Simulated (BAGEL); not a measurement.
# SO2 (sulfur dioxide) at HF/6-31G(d) (density fitting with cc-pvqz-jkfit, spherical functions)

What is the vertical ionisation energy of SO2 (sulfur dioxide) at HF/6-31G* (density fitting with cc-pvqz-jkfit, spherical functions)? 

Program for the calculation: BAGEL 1.2.2.

4 further runs of the same task are left out: 3 that didn't finish, 1 set aside as unsound or not needed.

**Measured values to compare with.**

From NIST CCCBDB, for the gas: vertical ionisation energy 12.5 eV; dipole moment 1.63 D.

The results are compared with them further down.

### 1 The structure to begin with

The species is SO2 (3 atoms), meant as a singlet with charge 0. SMILES: `O=S=O`. The coordinates come from a PBE0-D4/def2-TZVP relaxation.

Bond lengths: O1–S2 1.431 Å, S2–O3 1.431 Å. Angles: O1–S2–O3 118.9°.

### 2 A single-point energy at HF/6-31G(d) (density fitting with cc-pvqz-jkfit, spherical functions)

File input.json:

```json
{ "bagel" : [

{
  "title" : "molecule",
  "basis" : "6-31gs.json",
  "df_basis" : "cc-pvqz-jkfit",
  "angstrom" : "true",
  "geometry" : [
    { "atom" : "O", "xyz" : [   -0.974420,    0.645900,   -0.459510 ] },
    { "atom" : "S", "xyz" : [    0.269520,    0.357380,    0.186790 ] },
    { "atom" : "O", "xyz" : [    0.704900,   -1.003280,    0.272720 ] }
  ]
},
{
  "title" : "hf"
},
{
  "title" : "print",
  "file" : "orbitals.molden",
  "orbitals" : "true"
}

]}
```

The basis set 6-31G* is read from a file made from the Basis Set Exchange's data (not shown).

Run with:

```console
BAGEL_NUM_THREADS=1 BAGEL input.json > input.out
```

The log of the run:

```text
* using 1 threads per process

  ===============================================================
  ===============================================================

  *** Geometry ***

  { "atom" : "O", "xyz" : [     -1.841387,      1.220574,     -0.868348 ] },
  { "atom" : "S", "xyz" : [      0.509319,      0.675350,      0.352982 ] },
  { "atom" : "O", "xyz" : [      1.332068,     -1.895924,      0.515366 ] },

  Number of auxiliary basis functions:      360

  Since a DF basis is specified, we compute 2- and 3-index integrals:
    o Being stored without compression. Storage requirement is 0.006 GB

  Number of basis functions:       46
  Number of electrons      :       32

    * METHOD: MOLECULE                             0.09

  *** RHF ***

  === Nuclear Repulsion ===
   108.3938218340

      * DIIS with orbital gradients will be used.

  === RHF iteration (6-31gs.json) ===
      0       -546.89277410          0.04057515           0.02
      1       -546.99796607          0.03265194           0.01
      2       -547.16438025          0.00157566           0.01
      3       -547.16531545          0.00042328           0.01
      4       -547.16539339          0.00013533           0.02
      5       -547.16540427          0.00003026           0.01
      6       -547.16540475          0.00000595           0.02
      7       -547.16540476          0.00000158           0.01
      8       -547.16540476          0.00000073           0.02
      9       -547.16540476          0.00000025           0.02
     10       -547.16540476          0.00000008           0.02
     11       -547.16540476          0.00000003           0.02
     12       -547.16540476          0.00000002           0.02
     13       -547.16540476          0.00000001           0.02
    * SCF iteration converged.

    * Permanent dipole moment:
           (   -0.492528,    -0.653087,    -0.341345) a.u.

    * METHOD: HF                                   0.27

    * METHOD: PRINT                                0.01

  ===============================================================
```

It took 0.48 s on 1 thread of Arm Neoverse V1, shared host.

### 3 The doublet cation at the same level

File input.json:

```json
{ "bagel" : [

{
  "title" : "molecule",
  "basis" : "6-31gs.json",
  "df_basis" : "cc-pvqz-jkfit",
  "angstrom" : true,
  "geometry" : [
    { "atom" : "O", "xyz" : [      -0.974420,       0.645900,      -0.459510 ] },
    { "atom" : "S", "xyz" : [       0.269520,       0.357380,       0.186790 ] },
    { "atom" : "O", "xyz" : [       0.704900,      -1.003280,       0.272720 ] }
  ]
},

{
  "title" : "uhf",
  "charge" : 1,
  "nopen" : 1
},

{
  "title" : "print",
  "file" : "orbitals.molden",
  "orbitals" : true
}

]}
```

The basis set 6-31G* is read from a file made from the Basis Set Exchange's data (not shown).

Run with:

```console
BAGEL_NUM_THREADS=1 BAGEL input.json > input.out
```

The log of the run:

```text
* using 1 threads per process

  ===============================================================
  ===============================================================

  *** Geometry ***

  { "atom" : "O", "xyz" : [     -1.841387,      1.220574,     -0.868348 ] },
  { "atom" : "S", "xyz" : [      0.509319,      0.675350,      0.352982 ] },
  { "atom" : "O", "xyz" : [      1.332068,     -1.895924,      0.515366 ] },

  Number of auxiliary basis functions:      360

  Since a DF basis is specified, we compute 2- and 3-index integrals:
    o Being stored without compression. Storage requirement is 0.006 GB

  Number of basis functions:       46
  Number of electrons      :       32

    * METHOD: MOLECULE                             0.09

  *** Open-shell HF ***

  === Nuclear Repulsion ===
   108.3938218340

      * DIIS with orbital gradients will be used.

  === UHF iteration (6-31gs.json) ===
      0       -546.40487936          0.08371097           0.03
      1       -546.48708919          0.07614569           0.03
      2       -546.54844433          0.06573523           0.03
      3       -546.72129115          0.00233963           0.03
      4       -546.72345229          0.00136826           0.03
      5       -546.72452712          0.00099092           0.03
      6       -546.72539333          0.00049495           0.03
      7       -546.72563654          0.00013454           0.03
      8       -546.72565994          0.00005682           0.03
      9       -546.72566641          0.00001940           0.03
     10       -546.72566849          0.00000909           0.03
     11       -546.72566990          0.00000484           0.03
     12       -546.72567078          0.00000346           0.03
     13       -546.72567109          0.00000274           0.03
     14       -546.72567140          0.00000183           0.03
     15       -546.72567156          0.00000048           0.03
     16       -546.72567156          0.00000023           0.03
     17       -546.72567156          0.00000017           0.03
     18       -546.72567156          0.00000016           0.03
     19       -546.72567156          0.00000015           0.03
     20       -546.72567156          0.00000016           0.03
     21       -546.72567156          0.00000013           0.03
     22       -546.72567156          0.00000009           0.03
     23       -546.72567156          0.00000006           0.03
     24       -546.72567156          0.00000004           0.03
     25       -546.72567156          0.00000002           0.03
     26       -546.72567156          0.00000002           0.03
     27       -546.72567156          0.00000001           0.03
    * SCF iteration converged.

    * S^2 (UHF) is 0.8165

    * Permanent dipole moment:
           (   -0.480452,    -0.637074,    -0.332976) a.u.

    * METHOD: UHF                                  0.96

    * METHOD: PRINT                                0.01

  ===============================================================
```

Wall time 1.2 s (1 thread of Arm Neoverse V1, shared host).

### 4 What came out

Level: HF/6-31G* (density fitting with cc-pvqz-jkfit, spherical functions).

| quantity | value |
| --- | --- |
| singlet SO2: total energy | -547.16540 Eh |
| singlet SO2: dipole moment | 2.25 D |
| singlet SO2: HOMO energy | -13.30 eV |
| singlet SO2: LUMO energy | 0.56 eV |
| singlet SO2: HOMO–LUMO gap | 13.86 eV |
| doublet cation: total energy | -546.72567 Eh |
| doublet cation: ⟨S²⟩ | 0.817 |
| vertical ionisation energy (to the doublet cation) | 11.966 eV |

**Reading.** Removing an electron at fixed nuclei costs 11.97 eV (276 kcal/mol). The negative HOMO energy of the first species, 13.30 eV, lies 1.34 eV above that difference. The measured vertical value is 12.50 eV (NIST CCCBDB): this level is 0.53 eV (4 %) too low. At HF/6-31G*: Experiment gives 1.63 D for the dipole moment (NIST CCCBDB), so the computed value is 0.62 D (38 %) too high.
